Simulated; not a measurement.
# BSi₂H (singlet): correlated methods under varied settings

What do other methods and options give for BSi₂H (singlet) at this geometry, and how long do they take?

The runs use an electronic-structure code, Gaussian basis; the settings change from run to run.

15 further runs of the same task are left out: 7 that didn't finish, 8 set aside as unsound or not needed. Runs told in other sessions of the task aren't counted.

## 1. What is computed

The geometry is a PBE0/def2-TZVP stationary point (not a proven minimum).

4 atoms, charge 0, spin multiplicity 1.

Atoms are counted from 1 here; the program's logs count them from 0.

Bond lengths: B1–Si2 1.812 Å, B1–H4 1.187 Å, Si2–Si3 2.194 Å. Angles: Si2–B1–H4 175.9°, B1–Si2–Si3 66.1°.

## 2. HF/def2-SVP

File in.yaml:

```yaml
crystal:
  periodic: [false, false, false]
  atoms:
    - {symbol: B, position_ang: [0.000000, 1.297772, 0.487019]}
    - {symbol: Si, position_ang: [0.000000, -0.443795, 0.988835]}
    - {symbol: Si, position_ang: [0.000000, -0.144007, -1.184960]}
    - {symbol: H, position_ang: [0.000000, 2.458969, 0.241204]}
basis:
  gaussian: {orbitals: def2-SVP}
magnetization: {spin_polarized: false}
hamiltonian: {xc: hf}
output: {forces: true, orbitals: {seedname: orbitals}}
```

Started as:

```
$ dft run in.yaml --threads 1 --pin off --events-out ev --progress --plain --max-ram 2393MiB
```

Log:

```text
Functional definition: HF
  name "HF"
  cite "Fock, Z. Phys. 61, 126 (1930) doi:10.1007/BF01340294"
  parent pbe
  exchange = exact_x
  correlation = 0
529 factors; integrals over basis functions are off by at most 1.1e-3 eV
mean field evaluation 1: about -16401.6202 eV, gradient 1.4e1 eV
mean field evaluation 2: about -16401.6301 eV, gradient 1.4e1 eV
mean field evaluation 4: about -16402.5516 eV, gradient 2.2e0 eV
mean field evaluation 8: about -16402.5850 eV, gradient 2.3e-1 eV
mean field -16402.58692474 eV, -602.7839514115 hartree, gradient 2.2e-5 eV, S^2 0.000000; 0 other end points of the search recorded, 0 dependent functions left out
the calculation of the forces begins
reference -16402.58692474 eV, -602.7839514115 hartree; 17, 17 occupied and 38, 38 virtual orbitals, 529 factors
Total energy: -16402.58692474 eV, -602.7839514115 hartree
Atom 0 at     0.000000     1.297772     0.487019 Å, force     0.000000     0.255022     0.167288 eV/Å
Atom 1 at     0.000000    -0.443795     0.988835 Å, force    -0.000000    -0.152279     0.082233 eV/Å
Atom 2 at     0.000000    -0.144007    -1.184960 Å, force     0.000000    -0.144576    -0.225890 eV/Å
Atom 3 at     0.000000     2.458969     0.241204 Å, force    -0.000000     0.041833    -0.023631 eV/Å
Dipole moment:     0.000000     0.040224     0.041386 e Å
```

Run time: 0.48 s. Hardware: 1 thread of Arm Neoverse V1, shared host.

## 3. HF/cc-pVDZ

Edit in.yaml of step 2 so:

```diff
@@ -8,5 +8,6 @@
 basis:
-  gaussian: {orbitals: def2-SVP}
+  gaussian: {orbitals: cc-pVDZ}
 magnetization: {spin_polarized: false}
 hamiltonian: {xc: hf}
-output: {forces: true, orbitals: {seedname: orbitals}}
+accuracy: high
+output: {orbitals: {seedname: orbitals}}
```

The command is unchanged.

Log:

```text
Functional definition: HF
  name "HF"
  cite "Fock, Z. Phys. 61, 126 (1930) doi:10.1007/BF01340294"
  parent pbe
  exchange = exact_x
  correlation = 0
1195 factors; integrals over basis functions are off by at most 3.5e-9 eV
mean field evaluation 1: about -16407.3262 eV, gradient 1.3e1 eV
mean field evaluation 2: about -16407.3784 eV, gradient 1.3e1 eV
mean field evaluation 4: about -16408.2782 eV, gradient 2.3e0 eV
mean field evaluation 8: about -16408.3134 eV, gradient 2.3e-1 eV
mean field evaluation 16: about -16408.3154 eV, gradient 1.2e-5 eV
mean field -16408.31543013 eV, -602.9944701018 hartree, gradient 2.8e-8 eV, S^2 0.000000; 0 other end points of the search recorded, 0 dependent functions left out
reference -16408.31543013 eV, -602.9944701018 hartree; 17, 17 occupied and 38, 38 virtual orbitals, 1195 factors
Total energy: -16408.31543013 eV, -602.9944701018 hartree
```

Wall time 1.1 s (1 thread of Arm Neoverse V1, shared host).

## 4. NEVPT2(4,7)/STO-3G

Edit in.yaml of step 3 so:

```diff
@@ -8,6 +8,4 @@
 basis:
-  gaussian: {orbitals: cc-pVDZ}
-magnetization: {spin_polarized: false}
-hamiltonian: {xc: hf}
+  gaussian: {orbitals: STO-3G}
+correlation: {method: sc_nevpt2, electrons: all, active_space: {window: {electrons: 4, orbitals: 7}, states: [{multiplicity: 1, weights: [1, 1]}, {multiplicity: 3, weights: [1]}]}}
 accuracy: high
-output: {orbitals: {seedname: orbitals}}
```

Launched as before.

Log, shortened:

```text
Functional definition: HF
  name "HF"
  cite "Fock, Z. Phys. 61, 126 (1930) doi:10.1007/BF01340294"
  parent pbe
[...]
448 factors; integrals over basis functions are off by at most 1.2e-8 eV
[...]
mean field -16216.55166513 eV, -595.9472817201 hartree, gradient 7.0e-8 eV, S^2 0.000000; 0 other end points of the search recorded, 0 dependent functions left out; unrestricted orbitals would lower it
reference -16216.55166513 eV, -595.9472817201 hartree; 17, 17 occupied and 7, 7 virtual orbitals, 448 factors
state -16218.69377897 eV, -596.0260029518 hartree
state -16217.04178884 eV, -595.9652934340 hartree
state -16218.69377897 eV, -596.0260029518 hartree; corrected -16221.02951537 eV, -596.1118396810 hartree
state -16217.04178884 eV, -595.9652934340 hartree; corrected -16219.01049740 eV, -596.0376421394 hartree
state -16217.67786046 eV, -595.9886686350 hartree
state -16217.67786046 eV, -595.9886686350 hartree; corrected -16219.95358847 eV, -596.0723000970 hartree
Total energy: -16219.99786708 eV, -596.0739273058 hartree
```

It took 1.5 s on 1 thread of Arm Neoverse V1, shared host.

From the report: 225 determinants; active occupations (of the averaged states) 1.60, 1.56, 0.67, 0.07, 0.04, 0.04, 0.02.

## 5. CCSD on RHF/6-31++G**

File in.yaml:

```yaml
crystal:
  periodic: [false, false, false]
  atoms:
    - {symbol: B, position_ang: [0.000000, 1.297772, 0.487019]}
    - {symbol: Si, position_ang: [0.000000, -0.443795, 0.988835]}
    - {symbol: Si, position_ang: [0.000000, -0.144007, -1.184960]}
    - {symbol: H, position_ang: [0.000000, 2.458969, 0.241204]}
basis:
  gaussian: {orbitals: "6-31++G**"}
magnetization: {spin_polarized: false}
correlation: {method: ccsd, electrons: outside_noble_gas}
```

Same command.

Log, shortened:

```text
Functional definition: HF
  name "HF"
  cite "Fock, Z. Phys. 61, 126 (1930) doi:10.1007/BF01340294"
  parent pbe
[...]
602 factors; integrals over basis functions are off by at most 1.2e-3 eV
[...]
mean field -16407.33504093 eV, -602.9584414630 hartree, gradient 8.0e-6 eV, S^2 0.000000; 2 other end points of the search recorded, 0 dependent functions left out; unrestricted orbitals would lower it
determinant -16407.33504093 eV, -602.9584414630 hartree, with singles and doubles -16415.03641839 eV, -603.2414618645 hartree
determinant -16404.09307651 eV, -602.8393014679 hartree, with singles and doubles -16411.92500141 eV, -603.1271193995 hartree
determinant -16404.00578893 eV, -602.8360937085 hartree, with singles and doubles -16410.96424903 eV, -603.0918124008 hartree
11 core orbitals not correlated: weight in the atoms' cores, before any rotation towards them, 1.000 or more for the frozen orbitals, at most 0.000 for the correlated occupied ones
reference -16407.33504093 eV, -602.9584414630 hartree; 6, 6 occupied and 54, 54 virtual orbitals, 602 factors
second order -6.99059698 eV of doubles, -0.00000000 eV of singles
cycle   1  -7.67334152 eV  change   -1.4e-1 eV  update   1.7e-2
[...]
cycle  11  -7.68433728 eV  change   -1.3e-6 eV  update   7.5e-6
Total energy: -16415.01937821 eV, -603.2408356493 hartree
```

Wall time 2.4 s (1 thread of Arm Neoverse V1, shared host).

From the report: correlation -7.6843 eV; T1 0.024; largest double amplitude 0.08.

## 6. CCSD(T) on RHF/6-31G

Edit in.yaml of step 5 so:

```diff
@@ -8,4 +8,4 @@
 basis:
-  gaussian: {orbitals: "6-31++G**"}
+  gaussian: {orbitals: 6-31G}
 magnetization: {spin_polarized: false}
-correlation: {method: ccsd, electrons: outside_noble_gas}
+correlation: {method: ccsd_t, electrons: outside_noble_gas}
```

Same command.

Log, shortened:

```text
Functional definition: HF
  name "HF"
  cite "Fock, Z. Phys. 61, 126 (1930) doi:10.1007/BF01340294"
  parent pbe
[...]
438 factors; integrals over basis functions are off by at most 2.4e-4 eV
[...]
mean field -16405.56343674 eV, -602.8933362100 hartree, gradient 7.9e-6 eV, S^2 0.000000; 1 other end points of the search recorded, 0 dependent functions left out; unrestricted orbitals would lower it
[...]
determinant -16405.56343674 eV, -602.8933362100 hartree, with singles and doubles -16410.72957641 eV, -603.0831883409 hartree
determinant -16402.43862188 eV, -602.7785013819 hartree, with singles and doubles -16407.50869196 eV, -602.9648230206 hartree
11 core orbitals not correlated: weight in the atoms' cores, before any rotation towards them, 1.000 or more for the frozen orbitals, at most 0.000 for the correlated occupied ones
reference -16405.56343674 eV, -602.8933362100 hartree; 6, 6 occupied and 20, 20 virtual orbitals, 438 factors
second order -4.66460128 eV of doubles, -0.00000000 eV of singles
cycle   1  -5.16550665 eV  change    6.3e-4 eV  update   1.3e-3
[...]
cycle   7  -5.16552748 eV  change    5.7e-6 eV  update   1.3e-5
perturbative correction -0.33293584 eV, -0.0122351664 hartree
Total energy: -16411.06190007 eV, -603.0954010102 hartree
```

It took 0.72 s on 1 thread of Arm Neoverse V1, shared host.

From the report: correlation -5.4985 eV; T1 0.026; largest double amplitude 0.10.

## 7. CCSD(T) on RHF/6-31G

Edit in.yaml of step 6 so:

```diff
@@ -10,2 +10,3 @@
 magnetization: {spin_polarized: false}
-correlation: {method: ccsd_t, electrons: outside_noble_gas}
+correlation: {method: ccsd_t, electrons: all}
+scf: {lower_state_search: off}
```

Launched as before.

Log, shortened:

```text
Functional definition: HF
  name "HF"
  cite "Fock, Z. Phys. 61, 126 (1930) doi:10.1007/BF01340294"
  parent pbe
[...]
438 factors; integrals over basis functions are off by at most 2.4e-4 eV
[...]
mean field -16405.56343674 eV, -602.8933362100 hartree, gradient 7.9e-6 eV, S^2 0.000000; 0 other end points of the search recorded, 0 dependent functions left out
reference -16405.56343674 eV, -602.8933362100 hartree; 17, 17 occupied and 20, 20 virtual orbitals, 438 factors
second order -4.91699718 eV of doubles, -0.00000000 eV of singles
cycle   1  -5.04274451 eV  change   -1.3e-1 eV  update   1.0e-1
[...]
cycle  10  -5.39374199 eV  change   -3.3e-6 eV  update   4.2e-5
perturbative correction -0.34260198 eV, -0.0125903906 hartree
Total energy: -16411.29978071 eV, -603.1041429626 hartree
Checks for a lower state left out: stability, starts, cluster_reference, orbital_swaps, neighbouring_geometries, increment
```

Wall time 0.72 s (1 thread of Arm Neoverse V1, shared host).

From the report: correlation -5.7363 eV; T1 0.015; largest double amplitude 0.10.

## 8. MP2 on UHF/cc-pVDZ

Edit in.yaml of step 7 so:

```diff
@@ -8,5 +8,5 @@
 basis:
-  gaussian: {orbitals: 6-31G}
-magnetization: {spin_polarized: false}
-correlation: {method: ccsd_t, electrons: all}
-scf: {lower_state_search: off}
+  gaussian: {orbitals: cc-pVDZ}
+magnetization: {spin_polarized: true, initial_magnetization: 0}
+correlation: {method: mp2, electrons: valence}
+output: {forces: true}
```

Launched as before.

Log, shortened:

```text
Functional definition: HF
  name "HF"
  cite "Fock, Z. Phys. 61, 126 (1930) doi:10.1007/BF01340294"
  parent pbe
[...]
546 factors; integrals over basis functions are off by at most 1.3e-3 eV
[...]
mean field -16408.58840131 eV, -603.0045016076 hartree, gradient 3.6e-6 eV, S^2 0.775985; 14 other end points of the search recorded, 0 dependent functions left out
11 core orbitals not correlated: weight in the atoms' cores, before any rotation towards them, 1.000 or more for the frozen orbitals, at most 0.000 for the correlated occupied ones
reference -16408.58840131 eV, -603.0045016076 hartree; 6, 6 occupied and 38, 38 virtual orbitals, 546 factors
second order -6.36141351 eV of doubles, -0.00000000 eV of singles
[...]
Total energy: -16414.94981482 eV, -603.2382792421 hartree
Atom 0 at     0.000000     1.297772     0.487019 Å, force     0.000000     0.513786    -0.263293 eV/Å
Atom 1 at     0.000000    -0.443795     0.988835 Å, force    -0.000000    -0.826831     0.427963 eV/Å
Atom 2 at     0.000000    -0.144007    -1.184960 Å, force    -0.000000     0.011318    -0.164632 eV/Å
Atom 3 at     0.000000     2.458969     0.241204 Å, force     0.000000     0.301728    -0.000039 eV/Å
Dipole moment:    -0.000000    -0.025970     0.014142 e Å
```

Wall time 3.9 s (1 thread of Arm Neoverse V1, shared host).

From the report: ⟨S²⟩ of the determinant 0.776 (pure singlet: 0.00). The determinant of MP2 (⟨S²⟩ 0.78) is far from a pure spin state, so its energy mixes those of several spin states; that is harmless only where they are near-degenerate.

## 9. BCCD/cc-pVDZ

Edit in.yaml of step 8 so:

```diff
@@ -10,3 +10,4 @@
 magnetization: {spin_polarized: true, initial_magnetization: 0}
-correlation: {method: mp2, electrons: valence}
+hamiltonian: {xc: {name: PBE0}}
+correlation: {method: bccd, electrons: outside_noble_gas}
 output: {forces: true}
```

The command is unchanged.

Log, shortened:

```text
Functional definition: PBE0
  name "PBE0"
  cite "Adamo & Barone, J. Chem. Phys. 110, 6158 (1999) doi:10.1063/1.478522"
  cite "Perdew, Burke & Ernzerhof, Phys. Rev. Lett. 77, 3865 (1996) doi:10.1103/PhysRevLett.77.3865"
  parent pbe
[...]
546 factors; integrals over basis functions are off by at most 1.3e-3 eV
[...]
mean field -16436.64939493 eV, -604.0357241026 hartree, gradient 2.0e-6 eV, S^2 0.206147; 8 other end points of the search recorded, 0 dependent functions left out
11 core orbitals not correlated: weight in the atoms' cores, before any rotation towards them, 1.000 or more for the frozen orbitals, at most 0.000 for the correlated occupied ones
reference -16408.07716794 eV, -602.9857141278 hartree; 6, 6 occupied and 38, 38 virtual orbitals, 546 factors
second order -7.29977390 eV of doubles, -0.20589350 eV of singles
cycle   1  -7.51833201 eV  change   -2.0e-2 eV  update   1.1e-1
[...]
cycle  25  -7.96572682 eV  change   -2.0e-8 eV  update   1.4e-7
WARN: the results are in doubt because among natural orbitals full CI differs from the method by -0.096 eV
[...]
Total energy: -16416.04289477 eV, -603.2784491892 hartree
Atom 0 at     0.000000     1.297772     0.487019 Å, force    -0.000000     0.466712    -0.042656 eV/Å
Atom 1 at     0.000000    -0.443795     0.988835 Å, force     0.000000    -0.749457     0.754647 eV/Å
Atom 2 at     0.000000    -0.144007    -1.184960 Å, force     0.000000    -0.047689    -0.677475 eV/Å
Atom 3 at     0.000000     2.458969     0.241204 Å, force     0.000000     0.330434    -0.034517 eV/Å
Dipole moment:    -0.000000    -0.042678     0.034212 e Å
In doubt: among natural orbitals full CI differs from the method by -0.096 eV
```

Run time: 22 s. Hardware: 1 thread of Arm Neoverse V1, shared host.

From the report: ⟨S²⟩ of the determinant 0.206 (pure singlet: 0.00); correlation -7.9657 eV; largest double amplitude 0.09. The program marks this result as in doubt; its last lines say why.

## 10. CCSDT(Q)/B on UHF/6-31G

Edit in.yaml of step 9 so:

```diff
@@ -8,6 +8,5 @@
 basis:
-  gaussian: {orbitals: cc-pVDZ}
+  gaussian: {orbitals: 6-31G}
 magnetization: {spin_polarized: true, initial_magnetization: 0}
-hamiltonian: {xc: {name: PBE0}}
-correlation: {method: bccd, electrons: outside_noble_gas}
+correlation: {method: ccsdt_q_b, electrons: valence, diis_vectors: 4}
 output: {forces: true}
```

Launched as before.

Log, shortened:

```text
Functional definition: HF
  name "HF"
  cite "Fock, Z. Phys. 61, 126 (1930) doi:10.1007/BF01340294"
  parent pbe
[...]
780 factors; integrals over basis functions are off by at most 1.3e-7 eV
[...]
mean field -16405.80667778 eV, -602.9022751533 hartree, gradient 1.6e-6 eV, S^2 0.712111; 23 other end points of the search recorded, 0 dependent functions left out
determinant -16405.80667778 eV, -602.9022751533 hartree, with singles and doubles -16410.65418138 eV, -603.0804176248 hartree
determinant -16404.87889305 eV, -602.8681796933 hartree, with singles and doubles -16409.67686994 eV, -603.0445020917 hartree
determinant -16404.66605946 eV, -602.8603582032 hartree, with singles and doubles -16408.90875732 eV, -603.0162744736 hartree
determinant -16403.38609584 eV, -602.8133204077 hartree, with singles and doubles -16407.98743823 eV, -602.9824166215 hartree
[...]
11 core orbitals not correlated: weight in the atoms' cores, before any rotation towards them, 1.000 or more for the frozen orbitals, at most 0.000 for the correlated occupied ones
reference -16405.80667778 eV, -602.9022751533 hartree; 6, 6 occupied and 20, 20 virtual orbitals, 780 factors
second order -4.03846157 eV of doubles, -0.00000000 eV of singles
cycle   1  -4.36482682 eV  change   -3.3e-1 eV  update   1.2e-1
[...]
cycle  35  -5.27610707 eV  change   -1.6e-7 eV  update   1.4e-7
perturbative correction -0.03127103 eV, -0.0011491893 hartree
[...]
Total energy: -16411.11405589 eV, -603.0973177013 hartree
Atom 0 at     0.000000     1.297772     0.487019 Å, force     0.000000     1.515948     0.024506 eV/Å
Atom 1 at     0.000000    -0.443795     0.988835 Å, force    -0.000000    -1.507291     2.096605 eV/Å
Atom 2 at     0.000000    -0.144007    -1.184960 Å, force     0.000000    -0.240396    -2.190952 eV/Å
Atom 3 at     0.000000     2.458969     0.241204 Å, force    -0.000000     0.231739     0.069841 eV/Å
Dipole moment:    -0.000000    -0.070286     0.100476 e Å
```

Wall time 1.7 min (1 thread of Arm Neoverse V1, shared host); peak memory 0.9 GiB.

From the report: ⟨S²⟩ of the determinant 0.712 (pure singlet: 0.00); correlation -5.3074 eV; T1 0.117; largest double amplitude 0.14. The determinant of CCSDT(Q)/B (⟨S²⟩ 0.71) is far from a pure spin state, so its energy mixes those of several spin states; high orders of coupled cluster remove much of that, low ones don't.

## 11. The runs in one table

 † marks a result that the program doubts.

| level | correlated | functions | energy (eV) | time |
| --- | --- | --- | --- | --- |
| HF/def2-SVP |  | 55 | -16402.5869 | 0.48 s |
| HF/cc-pVDZ |  | 55 | -16408.3154 | 1.1 s |
| NEVPT2(4,7)/STO-3G (mean of several states) | all | 24 | -16219.9979 | 1.5 s |
| CCSD on RHF/6-31++G** | outside noble gas | 71 | -16415.0194 | 2.4 s |
| CCSD(T) on RHF/6-31G | outside noble gas | 37 | -16411.0619 | 0.72 s |
| CCSD(T) on RHF/6-31G | all | 37 | -16411.2998 | 0.72 s |
| MP2 on UHF/cc-pVDZ | valence | 55 | -16414.9498 | 3.9 s |
| BCCD/cc-pVDZ (on PBE0 orbitals) † | outside noble gas | 55 | -16416.0429 | 22 s |
| CCSDT(Q)/B on UHF/6-31G | valence | 37 | -16411.1141 | 1.7 min |

## 12. Results

```
quantity                             value
    runs                                 9
quickest               HF/def2-SVP, 0.48 s
 slowest  CCSDT(Q)/B on UHF/6-31G, 1.7 min
```

What this shows: Total energies in different bases, with other cores or another treatment of relativity can't be set against each other. CCSDT(Q)/B on UHF/6-31G took 218 times as long as HF/def2-SVP; the jobs differ in more than the method.
